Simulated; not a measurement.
## Property card for Hf

Hf:
```yaml
crystal:
  lattice:
    - [3.16058, 0.00000, 0.00000]
    - [-1.58029, 2.73715, 0.00000]
    - [0.00000, 0.00000, 4.99567]
  atoms:
    - { symbol: Hf, position: [0.33333, 0.66667, 0.75000] }
    - { symbol: Hf, position: [0.66667, 0.33333, 0.25000] }
```

Space group P6_3/mmc (No. 194), hcp (Mg type); conventional cell a = b = 3.161 Å, c = 4.996 Å, α = β = 90.00°, γ = 120.00°.

Method: DFT-PBEsol with PAW potentials. Geometry: relaxed at this level of theory. Other levels are named where they apply.

**Cell and energy**

```
Item                  Result
---------------  -----------
Volume per atom     21.61 Å³
Density          13.72 g/cm³
```

**Electronic structure**

```
Item                                                                        Result
------------------------------------  --------------------------------------------
Electronic character                                             metallic (no gap)
Density of states at the Fermi level  0.69 states/eV per atom (mean over ±0.08 eV)
```

**Mechanics**

```
Quantity                                                                                         Value
--------------------------------------------  --------------------------------------------------------
Bulk modulus (Birch–Murnaghan fit)                                                           1140 kbar
Pressure derivative B′                                                                             3.4
Elastic constants (relaxed ions, GPa)         C11 = 181, C12 = 79.5, C13 = 72.7, C33 = 207, C44 = 49.0
Mechanical stability                                            stable (all eigenvalues of C positive)
Hill bulk and shear moduli                                                            113 and 52.5 GPa
Young's modulus                                                                                136 GPa
Poisson's ratio                                                                                   0.30
Debye temperature from the elastic constants                                                     234 K
```

Measured values beside these (the calculation is for a static lattice, so differences also hold thermal and zero-point effects unless the basis says static lattice):

```tsv
quantity	measured	PBEsol	basis and source
V (Å³/atom)	22.30	21.61	static lattice; 0 K; as given in K. Lejaeghere, V. Van Speybroeck, G. Van Oost et al., Critical reviews in solid state and materials sciences (2013), arXiv:1204.2733
B₀ (GPa)	110	114	static lattice; 0 K; zero-point energy and finite temperature contributions removed; as given in Vázquez-Parga, Fernández-Martínez, Viñes, J. Chem. Theory Comput. (2023), doi:10.1021/acs.jctc.3c00612
```

Symmetry was held in the PBEsol relaxation. No spin polarisation was allowed. As this level gives no gap, shear constants depend on the k-mesh and smearing (Fermi–Dirac, 0.1 eV here). Axis ratios of metals converge slowly with the k-mesh, so a and c are less sure than the volume. Scalar-relativistic: spin–orbit coupling is off unless named, which matters more the heavier the elements.

Potentials: the later of the program's two PAW sets.
